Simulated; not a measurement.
Question: V (bcc (W type), Im-3m) is relaxed with plane-wave PAW r²SCAN. What lattice parameters of the conventional cell result?

Answer: a = 2.982 Å.

Measured, for comparison: a (Å) 3.021 [static lattice; 0 K; as given in Daniel Mejia-Rodriguez, S. B. Trickey, Physical review. B. (2018), arXiv:1807.09216] against 2.982. The calculation is for a static lattice.

The cell was relaxed with r²SCAN under the symmetry of its start. The workflow began spin-polarised and lost its moments.

Potentials: the later of the program's two PAW sets.
